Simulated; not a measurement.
**How well does each level of theory give the band gap of zinc-blende AlSb?**

Reference value: 1.73 eV (measured, zero-point renormalisation of 35 meV (experimental, the table's column) added back, indirect; as tabulated in Miglio et al. (2020), arXiv:2011.12765).

### Question
Which of these levels comes closest to the reference?
A) r²SCAN+SOC
B) PBE+SOC
C) G0W0@PBE+SOC
D) PBEsol+SOC

### Answer
C, G0W0@PBE+SOC

```json
[
 {"level (code)": "PBE+SOC", "value (eV)": "1.00 (indirect)", "error (eV)": "-0.73"},
 {"level (code)": "PBEsol+SOC", "value (eV)": "0.91 (indirect)", "error (eV)": "-0.82"},
 {"level (code)": "r²SCAN+SOC", "value (eV)": "1.27 (indirect)", "error (eV)": "-0.46"},
 {"level (code)": "G0W0@PBE+SOC", "value (eV)": "1.58 ± 0.01", "error (eV)": "-0.15"}
]
```

Closest of these to the reference: G0W0@PBE+SOC (-0.15 eV). PBEsol+SOC (-0.82 eV) misses by most. No level tried lands within 0.1 eV. All 4 levels lie below the reference.

Semilocal Kohn–Sham gaps run low as a rule, and all computed values are for a static lattice, while measured ones hold electron–phonon shifts unless said otherwise.  A ± on a computed value is a rough bar: the spread of its extrapolation, a floor set from checks against published values, or a statistical error. Values are at the measured cell. Cutoffs differ between the levels. The program's density-functional and Hartree–Fock values are scalar-relativistic unless marked +SOC, with PAW data made under PBE.

Differences are worked out from the printed values.
